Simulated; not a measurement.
# BH3+ (doublet): the correlation ladder, cc-pVTZ

How much of the correlation energy of BH3+ (doublet) does each wave-function method recover here?

Program: an electronic-structure code, Gaussian basis. Level of theory: cc-pVTZ, core rule «outside noble gas», up to 1 orbitals frozen. These are calculated values, not measurements.

The runs, in order: UHF; CCSD(T) on ROHF; CCSD(T) on UHF; BCCD(T) on ROHF; CCSDT(Q) on ROHF; CCSDT(Q) on UHF.

38 further runs of the same task are left out: 8 for a known fault of the program, 12 that didn't finish, 18 set aside as unsound or not needed.

### 1 What is computed

The geometry is a PBE0/def2-TZVP stationary point (not a proven minimum) of the parent state, kept for this charge and spin.

4 atoms, charge 1, spin multiplicity 2.

Atoms are counted from 1 here; the program's logs count them from 0.

Bond lengths: B1–H2 1.281 Å, B1–H3 1.186 Å, B1–H4 1.281 Å. Angles: H2–B1–H3 117.7°, H2–B1–H4 49.8°, H3–B1–H4 117.7°.

In the tables R marks a restricted open-shell determinant and U an unrestricted one; energies count from the table's Hartree-Fock row.

### 2 UHF

in.yaml reads:

```yaml
crystal:
  periodic: [false, false, false]
  atoms:
    - {symbol: B, position_ang: [-0.114887, 0.000009, 0.089052]}
    - {symbol: H, position_ang: [0.311423, 0.539087, -0.991887]}
    - {symbol: H, position_ang: [0.609492, -0.000048, 1.028622]}
    - {symbol: H, position_ang: [0.311340, -0.539134, -0.991888]}
basis:
  gaussian: {orbitals: cc-pVTZ}
total_charge: 1
magnetization: {spin_polarized: true, initial_magnetization: 1}
hamiltonian: {xc: hf}
output: {orbitals: {seedname: orbitals}}
```

On the command line:

```sh
dft run in.yaml --threads 1 --pin off --events-out ev --progress --plain --max-ram 2393MiB
```

The log of the run:

```text
Functional definition: HF
  name "HF"
  cite "Fock, Z. Phys. 61, 126 (1930) doi:10.1007/BF01340294"
  parent pbe
  exchange = exact_x
  correlation = 0
433 factors; their error is unknown
mean field evaluation 1: about -705.3303 eV, gradient 8.5e0 eV
mean field evaluation 2: about -705.8248 eV, gradient 2.1e0 eV
mean field evaluation 4: about -705.8811 eV, gradient 2.4e-1 eV
mean field evaluation 8: about -705.8835 eV, gradient 5.5e-2 eV
mean field evaluation 16: about -705.8949 eV, gradient 1.5e-4 eV
mean field evaluation 32: about -704.8333 eV, gradient 3.6e-1 eV
mean field -705.89493742 eV, -25.9411604774 hartree, gradient 6.8e-6 eV, S^2 0.763687; 0 other end points of the search recorded, 0 dependent functions left out
reference -705.89493742 eV, -25.9411604774 hartree; 4, 3 occupied and 68, 69 virtual orbitals, 433 factors
Total energy: -705.89493742 eV, -25.9411604774 hartree
```

Wall time 0.24 s (1 thread of Arm Neoverse V2, shared host).

From the report: ⟨S²⟩ of the determinant 0.764 (pure doublet: 0.75).

### 3 CCSD(T) on ROHF

Changes to in.yaml since step 2:

```diff
@@ -10,4 +10,4 @@
 total_charge: 1
-magnetization: {spin_polarized: true, initial_magnetization: 1}
-hamiltonian: {xc: hf}
-output: {orbitals: {seedname: orbitals}}
+magnetization: {spin_polarized: false, initial_magnetization: 1}
+correlation: {method: ccsd_t, electrons: outside_noble_gas}
+output: {forces: true}
```

The command is unchanged.

The log of the run, cut to the lines that bear on the results:

```text
Functional definition: HF
  name "HF"
  cite "Fock, Z. Phys. 61, 126 (1930) doi:10.1007/BF01340294"
  parent pbe
[...]
401 factors; integrals over basis functions are off by at most 1.2e-3 eV
[...]
mean field -705.79543521 eV, -25.9375038387 hartree, gradient 7.6e-7 eV, S^2 0.750000; 3 other end points of the search recorded, 0 dependent functions left out
determinant -705.79543521 eV, -25.9375038387 hartree, with singles and doubles -708.94682135 eV, -26.0533151432 hartree
determinant -704.77969800 eV, -25.9001761848 hartree, with singles and doubles -707.84374695 eV, -26.0127779066 hartree
1 core orbitals not correlated: weight in the atoms' cores, before any rotation towards them, 1.000 or more for the frozen orbitals, at most 0.000 for the correlated occupied ones
reference -705.79543521 eV, -25.9375038387 hartree; 3, 2 occupied and 68, 69 virtual orbitals, 401 factors
second order -2.46547564 eV of doubles, -0.05794018 eV of singles
cycle   1  -3.04224575 eV  change   -2.4e-1 eV  update   1.6e-2
[...]
cycle  12  -3.05141124 eV  change    3.8e-8 eV  update   3.4e-7
perturbative correction -0.06244290 eV, -0.0022947341 hartree
[...]
Total energy: -708.90928934 eV, -26.0519358674 hartree
Atom 0 at    -0.114887     0.000009     0.089052 Å, force     3.173904    -0.000245    -0.817371 eV/Å
Atom 1 at     0.311423     0.539087    -0.991887 Å, force    -0.893588     0.550280    -0.062032 eV/Å
Atom 2 at     0.609492    -0.000048     1.028622 Å, force    -1.386644     0.000106     0.941437 eV/Å
Atom 3 at     0.311340    -0.539134    -0.991888 Å, force    -0.893672    -0.550142    -0.062033 eV/Å
Dipole moment:    -0.163722     0.000013    -0.234471 e Å
```

Wall time 5.5 s (1 thread of Arm Neoverse V2, shared host); peak memory 0.37 GiB.

From the report: correlation -3.1139 eV; T1 0.018; largest double amplitude 0.04.

### 4 CCSD(T) on UHF

Changes to in.yaml since step 3:

```diff
@@ -10,3 +10,3 @@
 total_charge: 1
-magnetization: {spin_polarized: false, initial_magnetization: 1}
+magnetization: {spin_polarized: true, initial_magnetization: 1}
 correlation: {method: ccsd_t, electrons: outside_noble_gas}
```

Same command.

The log of the run, cut to the lines that bear on the results:

```text
Functional definition: HF
  name "HF"
  cite "Fock, Z. Phys. 61, 126 (1930) doi:10.1007/BF01340294"
  parent pbe
[...]
401 factors; integrals over basis functions are off by at most 1.2e-3 eV
[...]
mean field -705.89493822 eV, -25.9411605067 hartree, gradient 5.6e-6 eV, S^2 0.763687; 3 other end points of the search recorded, 0 dependent functions left out
determinant -705.89493822 eV, -25.9411605067 hartree, with singles and doubles -708.94289686 eV, -26.0531709210 hartree
determinant -704.81043208 eV, -25.9013056414 hartree, with singles and doubles -707.84200693 eV, -26.0127139622 hartree
1 core orbitals not correlated: weight in the atoms' cores, before any rotation towards them, 1.000 or more for the frozen orbitals, at most 0.000 for the correlated occupied ones
reference -705.89493822 eV, -25.9411605067 hartree; 3, 2 occupied and 68, 69 virtual orbitals, 401 factors
second order -2.41321108 eV of doubles, -0.00000000 eV of singles
cycle   1  -2.94413095 eV  change   -2.5e-1 eV  update   1.7e-2
[...]
cycle  12  -2.95431746 eV  change   -2.6e-7 eV  update   4.4e-7
perturbative correction -0.06025461 eV, -0.0022143161 hartree
[...]
Total energy: -708.90951029 eV, -26.0519439871 hartree
Atom 0 at    -0.114887     0.000009     0.089052 Å, force     3.175399    -0.000245    -0.817423 eV/Å
Atom 1 at     0.311423     0.539087    -0.991887 Å, force    -0.893894     0.549970    -0.061690 eV/Å
Atom 2 at     0.609492    -0.000048     1.028622 Å, force    -1.387526     0.000106     0.940804 eV/Å
Atom 3 at     0.311340    -0.539134    -0.991888 Å, force    -0.893979    -0.549832    -0.061691 eV/Å
Dipole moment:    -0.163778     0.000013    -0.234539 e Å
```

Run time: 5.5 s. Hardware: 1 thread of Arm Neoverse V2, shared host; peak memory 0.36 GiB.

From the report: ⟨S²⟩ of the determinant 0.764 (pure doublet: 0.75); correlation -3.0146 eV; T1 0.013; largest double amplitude 0.04.

### 5 BCCD(T) on ROHF

Changes to in.yaml since step 4:

```diff
@@ -10,4 +10,3 @@
 total_charge: 1
-magnetization: {spin_polarized: true, initial_magnetization: 1}
-correlation: {method: ccsd_t, electrons: outside_noble_gas}
-output: {forces: true}
+magnetization: {spin_polarized: false, initial_magnetization: 1}
+correlation: {method: bccd_t, electrons: outside_noble_gas}
```

The command is unchanged.

The log of the run, cut to the lines that bear on the results:

```text
Functional definition: HF
  name "HF"
  cite "Fock, Z. Phys. 61, 126 (1930) doi:10.1007/BF01340294"
  parent pbe
[...]
401 factors; integrals over basis functions are off by at most 1.2e-3 eV
[...]
mean field -705.79543521 eV, -25.9375038387 hartree, gradient 7.6e-7 eV, S^2 0.750000; 3 other end points of the search recorded, 0 dependent functions left out
determinant -705.79543521 eV, -25.9375038387 hartree, with singles and doubles -708.94682135 eV, -26.0533151432 hartree
determinant -704.77969800 eV, -25.9001761848 hartree, with singles and doubles -707.84374695 eV, -26.0127779066 hartree
1 core orbitals not correlated: weight in the atoms' cores, before any rotation towards them, 1.000 or more for the frozen orbitals, at most 0.000 for the correlated occupied ones
reference -705.79543521 eV, -25.9375038387 hartree; 3, 2 occupied and 68, 69 virtual orbitals, 401 factors
second order -2.46547564 eV of doubles, -0.05794018 eV of singles
cycle   1  -3.04434198 eV  change   -2.4e-1 eV  update   1.6e-2
[...]
cycle   9  -3.05157003 eV  change    3.2e-6 eV  update   5.7e-6
perturbative correction -0.06202640 eV, -0.0022794281 hartree
Total energy: -708.90903163 eV, -26.0519263967 hartree
```

Run time: 1.6 s. Hardware: 1 thread of Arm Neoverse V2, shared host; peak memory 0.26 GiB.

From the report: correlation -3.1136 eV; largest double amplitude 0.04.

### 6 CCSDT(Q) on ROHF

Changes to in.yaml since step 5:

```diff
@@ -11,2 +11,2 @@
 magnetization: {spin_polarized: false, initial_magnetization: 1}
-correlation: {method: bccd_t, electrons: outside_noble_gas}
+correlation: {method: ccsdt_q, electrons: outside_noble_gas}
```

Launched as before.

The log of the run, cut to the lines that bear on the results:

```text
Functional definition: HF
  name "HF"
  cite "Fock, Z. Phys. 61, 126 (1930) doi:10.1007/BF01340294"
  parent pbe
[...]
900 factors; integrals over basis functions are off by at most 1.5e-7 eV
[...]
mean field -705.79543713 eV, -25.9375039091 hartree, gradient 7.7e-7 eV, S^2 0.750000; 3 other end points of the search recorded, 0 dependent functions left out
determinant -705.79543713 eV, -25.9375039091 hartree, with singles and doubles -708.94683324 eV, -26.0533155803 hartree
determinant -704.77970140 eV, -25.9001763097 hartree, with singles and doubles -707.84376203 eV, -26.0127784608 hartree
1 core orbitals not correlated: weight in the atoms' cores, before any rotation towards them, 1.000 or more for the frozen orbitals, at most 0.000 for the correlated occupied ones
reference -705.79543713 eV, -25.9375039091 hartree; 3, 2 occupied and 68, 69 virtual orbitals, 900 factors
second order -2.46548700 eV of doubles, -0.05794025 eV of singles
cycle   1  -2.89962911 eV  change   -3.8e-1 eV  update   4.6e-2
[...]
cycle  16  -3.12678406 eV  change   -4.5e-7 eV  update   2.2e-7
perturbative correction -0.00081625 eV, -0.0000299968 hartree
Total energy: -708.92303744 eV, -26.0524411007 hartree
```

Wall time 34 s (1 thread of Arm Neoverse V2, shared host); peak memory 0.67 GiB.

From the report: correlation -3.1276 eV; T1 0.018; largest double amplitude 0.04.

### 7 CCSDT(Q) on UHF

Changes to in.yaml since step 6:

```diff
@@ -10,3 +10,3 @@
 total_charge: 1
-magnetization: {spin_polarized: false, initial_magnetization: 1}
+magnetization: {spin_polarized: true, initial_magnetization: 1}
 correlation: {method: ccsdt_q, electrons: outside_noble_gas}
```

Launched as before.

The log of the run, cut to the lines that bear on the results:

```text
Functional definition: HF
  name "HF"
  cite "Fock, Z. Phys. 61, 126 (1930) doi:10.1007/BF01340294"
  parent pbe
[...]
900 factors; integrals over basis functions are off by at most 1.5e-7 eV
[...]
mean field -705.89494037 eV, -25.9411605857 hartree, gradient 6.7e-6 eV, S^2 0.763687; 3 other end points of the search recorded, 0 dependent functions left out
determinant -705.89494037 eV, -25.9411605857 hartree, with singles and doubles -708.94290934 eV, -26.0531713793 hartree
determinant -704.81043561 eV, -25.9013057710 hartree, with singles and doubles -707.84202129 eV, -26.0127144898 hartree
1 core orbitals not correlated: weight in the atoms' cores, before any rotation towards them, 1.000 or more for the frozen orbitals, at most 0.000 for the correlated occupied ones
reference -705.89494037 eV, -25.9411605857 hartree; 3, 2 occupied and 68, 69 virtual orbitals, 900 factors
second order -2.41322199 eV of doubles, -0.00000000 eV of singles
cycle   1  -2.79066329 eV  change   -3.8e-1 eV  update   4.7e-2
[...]
cycle  16  -3.02781849 eV  change   -5.0e-7 eV  update   2.4e-7
perturbative correction -0.00083113 eV, -0.0000305434 hartree
Total energy: -708.92358999 eV, -26.0524614064 hartree
```

Run time: 33 s. Hardware: 1 thread of Arm Neoverse V2, shared host; peak memory 0.64 GiB.

From the report: ⟨S²⟩ of the determinant 0.764 (pure doublet: 0.75); correlation -3.0286 eV; T1 0.014; largest double amplitude 0.04.

### 8 Misses and costs

The yardstick is UCCSDT(Q), where the cluster series has nearly closed. Rows without a time come out of other runs: HF, MP2 and CCSD of CCSD(T), CCSDT of CCSDT(Q). The times of RCCSD(T), UCCSD(T) include forces.

Differences are taken before rounding.

```
   method  energy from the lowest RHF (kcal/mol)  from UCCSDT(Q) (kcal/mol)   time
      RHF                                   0.00                     +72.14       
      UHF                                  -2.29                     +69.84       
     RMP2                                 -58.19                     +13.95       
     UMP2                                 -57.94                     +14.19       
    RCCSD                                 -70.37                      +1.77       
    UCCSD                                 -70.42                      +1.71       
 RCCSD(T)                                 -71.81                      +0.33  5.5 s
 UCCSD(T)                                 -71.81                      +0.32  5.5 s
  BCCD(T)                                 -71.80                      +0.34  1.6 s
   RCCSDT                                 -72.11                      +0.03       
   UCCSDT                                 -72.12                      +0.02       
RCCSDT(Q)                                 -72.12                      +0.01   34 s
UCCSDT(Q)                                 -72.14                          0   33 s
```

Among the levels timed on like hardware and quicker than the yardstick, those that no quicker one beats, quickest first: BCCD(T) (1.6 s, +0.34 kcal/mol); UCCSD(T) (5.5 s, +0.32 kcal/mol).

### 9 Outcome

```
                         quantity                                                   value
   UCCSDT(Q) below the RHF energy                                              -3.1282 eV
              RMP2 from UCCSDT(Q)                                         +13.95 kcal/mol
              UMP2 from UCCSDT(Q)                                         +14.19 kcal/mol
             RCCSD from UCCSDT(Q)                                          +1.77 kcal/mol
          RCCSD(T) from UCCSDT(Q)                                          +0.33 kcal/mol
          UCCSD(T) from UCCSDT(Q)                                          +0.32 kcal/mol
         RCCSDT(Q) from UCCSDT(Q)                                          +0.01 kcal/mol
levels within 1 kcal/mol (43 meV)  RCCSD(T), UCCSD(T), BCCD(T), RCCSDT, UCCSDT, RCCSDT(Q)
                    T1 diagnostic                                                   0.018
```

What this shows: RCCSD(T) lands +0.33 kcal/mol from the yardstick (0.5 % of the correlation energy). These misses are within one basis, not against nature; the frozen cores of restricted and unrestricted runs differ, which can shift their rows.

For cost: UCCSD(T) gets within 0.32 kcal/mol in 5.5 s, where UCCSDT(Q) took 33 s; the quickest level in the cost chart, BCCD(T), takes 1.6 s and misses by 0.34 kcal/mol.
